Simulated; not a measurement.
According to the unnamed program at the r²SCAN level (PAW), ZnGeP$_{2}$ in the chalcopyrite structure (I-42d) relaxes to a = 5.447 Å, c = 10.730 Å. Zn has 4 nearest neighbours from 2.36 Å (tetrahedral); Ge has 4 nearest neighbours from 2.33 Å (tetrahedral); P has 4 nearest neighbours from 2.33 Å (tetrahedral). Its formation energy from the elements is -0.29 eV/atom, with no fitted shifts.

It is gapped at this level: 1.43 eV (indirect). The valence maximum lies at Γ and the conduction minimum on the M–S line, 36 % of the way from M (4 equivalent valleys).

Measured, for comparison: gap (eV) 2.05 [pseudodirect; temperature not stated; sources disagree; as given in Sergey N. Rashkeev, Sukit Limpijumnong, Walter R. L. Lambrecht, Physical review. B, Condensed matter (1999), arXiv:cond-mat/9809378] against 1.43 (no spin–orbit coupling); a (Å) 5.463 [temperature not stated; as given in Sergey N. Rashkeev, Sukit Limpijumnong, Walter R. L. Lambrecht, Physical review. B, Condensed matter (1999), arXiv:cond-mat/9809378] against 5.447; c (Å) 10.740 [temperature not stated; as given in Sergey N. Rashkeev, Sukit Limpijumnong, Walter R. L. Lambrecht, Physical review. B, Condensed matter (1999), arXiv:cond-mat/9809378] against 10.730. The calculation is for a static lattice.

The cell was relaxed with r²SCAN under the symmetry of its start. The references are the lowest solids computed at this level, not always the standard phases. Scalar-relativistic: spin–orbit coupling is off unless named, which matters more the heavier the elements.

Potentials: the earlier of the program's two PAW sets. The files were generated under PBE; for other functionals the program regenerates the frozen cores, and for LDA and PBEsol the local potential too.
